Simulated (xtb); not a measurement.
xtb input (GFN2-xTB):

```bash
xtb mol.xyz --gfn 2 --ohess tight --chrg 0 --uhf 2
```
mol.xyz:
```
5

Si    -0.00972831    -0.02028083     0.00271604
H     -0.15628648     1.18362731    -0.76903550
H     -0.73238767     0.12737674     1.22857377
H      1.41681642    -0.20405620     0.25352944
H     -0.50567944    -1.18883737    -0.76167682
```

Output:

```
-----------------------------------------------------------
     |                   =====================                   |
     |                           x T B                           |
     |                   =====================                   |
     |                         S. Grimme                         |
     |          Mulliken Center for Theoretical Chemistry        |
     |                    University of Bonn                     |
      -----------------------------------------------------------

   xtb is free software: you can redistribute it and/or modify it under
   the terms of the GNU Lesser General Public License as published by
   the Free Software Foundation, either version 3 of the License, or
   (at your option) any later version.

   xtb is distributed in the hope that it will be useful,
   but WITHOUT ANY WARRANTY; without even the implied warranty of
   MERCHANTABILITY or FITNESS FOR A PARTICULAR PURPOSE.  See the
   GNU Lesser General Public License for more details.

   Cite this work as:
   * C. Bannwarth, E. Caldeweyher, S. Ehlert, A. Hansen, P. Pracht,
     J. Seibert, S. Spicher, S. Grimme, WIREs Comput. Mol. Sci., 2020, 11,
     e01493. DOI: 10.1002/wcms.1493

   for GFN2-xTB:
   * C. Bannwarth, S. Ehlert and S. Grimme., J. Chem. Theory Comput., 2019,
     15, 1652-1671. DOI: 10.1021/acs.jctc.8b01176
   for GFN1-xTB:
   * S. Grimme, C. Bannwarth, P. Shushkov, J. Chem. Theory Comput., 2017,
     13, 1989-2009. DOI: 10.1021/acs.jctc.7b00118
   for GFN0-xTB:
   * P. Pracht, E. Caldeweyher, S. Ehlert, S. Grimme, ChemRxiv, 2019, preprint.
     DOI: 10.26434/chemrxiv.8326202.v1
   for GFN-FF:
   * S. Spicher and S. Grimme, Angew. Chem. Int. Ed., 2020, 59, 15665-15673.
     DOI: 10.1002/anie.202004239

   for ALPB and GBSA implicit solvation:
   * S. Ehlert, M. Stahn, S. Spicher, S. Grimme, J. Chem. Theory Comput.,
     2021, 17, 4250-4261. DOI: 10.1021/acs.jctc.1c00471

   for ddCOSMO and CPCM-X implicit solvation:
   * M. Stahn, S. Ehlert, S. Grimme, J. Phys. Chem. A,
     2023, XX, XXXX-XXXX. DOI: 10.1021/acs.jpca.3c04382

   for DFT-D4:
   * E. Caldeweyher, C. Bannwarth and S. Grimme, J. Chem. Phys., 2017,
     147, 034112. DOI: 10.1063/1.4993215
   * E. Caldeweyher, S. Ehlert, A. Hansen, H. Neugebauer, S. Spicher,
     C. Bannwarth and S. Grimme, J. Chem. Phys., 2019, 150, 154122.
     DOI: 10.1063/1.5090222
   * E. Caldeweyher, J.-M. Mewes, S. Ehlert and S. Grimme, Phys. Chem. Chem. Phys.
     2020, 22, 8499-8512. DOI: 10.1039/D0CP00502A

   for sTDA-xTB:
   * S. Grimme and C. Bannwarth, J. Chem. Phys., 2016, 145, 054103.
     DOI: 10.1063/1.4959605

   in the mass-spec context:
   * V. Asgeirsson, C. Bauer and S. Grimme, Chem. Sci., 2017, 8, 4879.
[...]
                xx          xy          yy          xz          yz          zz
 q only:       -0.127      -0.016      -0.246       0.276      -0.037       0.373
  q+dip:        0.292       0.039       0.571      -0.640       0.086      -0.864
   full:       -0.015      -0.002      -0.029       0.033      -0.005       0.044

           -------------------------------------------------
          |                Geometry Summary                 |
           -------------------------------------------------

      molecular mass/u    :       32.1172617
   center of mass at/Å    :        0.0007055      -0.0197585      -0.0135455
  moments of inertia/u·Å² :        0.4474894E+01   0.4475966E+01   0.8950507E+01
rotational constants/cm⁻¹ :        0.3767158E+01   0.3766256E+01   0.1883428E+01

 * 4 selected distances

     #   Z          #   Z                                           value/Å
     1  14 Si       2   1 H                                       1.4900930
     1  14 Si       3   1 H                                       1.4899064
     1  14 Si       4   1 H                                       1.4902183 (max)
     1  14 Si       5   1 H                                       1.4897130 (min)

 * 1 distinct bonds (by element types)

   Z      Z             #   av. dist./Å        max./Å        min./Å
   1 H   14 Si          4     1.4899827     1.4902183     1.4897130

           -------------------------------------------------
          |               Frequency Printout                |
           -------------------------------------------------
 projected vibrational frequencies (cm⁻¹)
eigval :       -0.00    -0.00    -0.00     0.00     0.00     0.00
eigval :      119.18   593.12   640.01   640.36  1205.38  1687.18
eigval :     2020.35  2021.61  2089.52
 reduced masses (amu)
   1:  9.97   2:  3.57   3: 22.25   4: 23.26   5: 11.15   6:  6.89   7:  4.41   8:  1.01
   9:  3.12  10:  3.12  11:  1.01  12:  1.01  13:  2.30  14:  2.30  15:  1.01
 IR intensities (km·mol⁻¹)
   1:  0.00   2:  0.00   3:  0.00   4:  0.00   5:  0.00   6:  0.00   7: 65.52   8:  0.00
   9:  3.69  10:  3.68  11:  0.00  12:  0.00  13: 63.06  14: 63.05  15:  0.06
 Raman intensities (Ä⁴*amu⁻¹)
   1:  0.00   2:  0.00   3:  0.00   4:  0.00   5:  0.00   6:  0.00   7:  0.00   8:  0.00
   9:  0.00  10:  0.00  11:  0.00  12:  0.00  13:  0.00  14:  0.00  15:  0.00
 output can be read by thermo (or use thermo option).
 writing <g98.out> molden fake output.
 recommended (thermochemical) frequency scaling factor: 1.0
           -------------------------------------------------
          |             Thermodynamic Functions             |
           -------------------------------------------------

d4h symmetry found (for desy threshold:  0.10E+00) used in thermo

          ...................................................
          :                      SETUP                      :
          :.................................................:
          :  # frequencies                           9      :
          :  # imaginary freq.                       0      :
          :  linear?                             false      :
          :  only rotor calc.                    false      :
          :  symmetry                              d4h      :
Note: The following floating-point exceptions are signalling: IEEE_DENORMAL
normal termination of xtb
          :  rotational number                       8      :
          :  scaling factor                  1.0000000      :
          :  rotor cutoff                   50.0000000 cm⁻¹ :
          :  imag. cutoff                  -20.0000000 cm⁻¹ :
          :.................................................:

    mode    ω/cm⁻¹     T·S(HO)/kcal·mol⁻¹    T·S(FR)/kcal·mol⁻¹   T·S(vib)
   ------------------------------------------------------------------------
       1    119.18    -0.92832 ( 97.00%)    -0.79229 (  3.00%)    -0.92423
   ------------------------------------------------------------------------

   temp. (K)  partition function   enthalpy   heat capacity  entropy
                                   cal/mol     cal/K/mol   cal/K/mol   J/K/mol
 298.15  VIB   2.67                  728.397      5.118      4.382
         ROT   128.                  888.752      2.981     12.621
         INT   341.                 1617.149      8.099     17.003
         TR   0.176E+27             1481.254      4.968     36.316
         TOT                        3098.4029    13.0667    53.3187   223.0853

       T/K    H(0)-H(T)+PV         H(T)/Eh          T*S/Eh         G(T)/Eh
   ------------------------------------------------------------------------
    298.15    0.493762E-02    0.300355E-01    0.253334E-01    0.470213E-02
   ------------------------------------------------------------------------

         :::::::::::::::::::::::::::::::::::::::::::::::::::::
         ::                  THERMODYNAMIC                  ::
         :::::::::::::::::::::::::::::::::::::::::::::::::::::
         :: total free energy          -3.600860518035 Eh   ::
         ::.................................................::
         :: total energy               -3.605562645526 Eh   ::
         :: zero point energy           0.025097930566 Eh   ::
         :: G(RRHO) w/o ZPVE           -0.020395803075 Eh   ::
         :: G(RRHO) contrib.            0.004702127490 Eh   ::
         :::::::::::::::::::::::::::::::::::::::::::::::::::::

optimized geometry written to: xtbopt.xyz

           -------------------------------------------------
          | TOTAL ENERGY               -3.605562645526 Eh   |
          | TOTAL ENTHALPY             -3.575527095601 Eh   |
          | TOTAL FREE ENERGY          -3.600860518035 Eh   |
          | GRADIENT NORM               0.000246824805 Eh/α |
          | HOMO-LUMO GAP               3.111026120208 eV   |
           -------------------------------------------------

------------------------------------------------------------------------
------------------------------------------------------------------------
 total:
 SCF:
 ANC optimizer:
 analytical hessian:
```
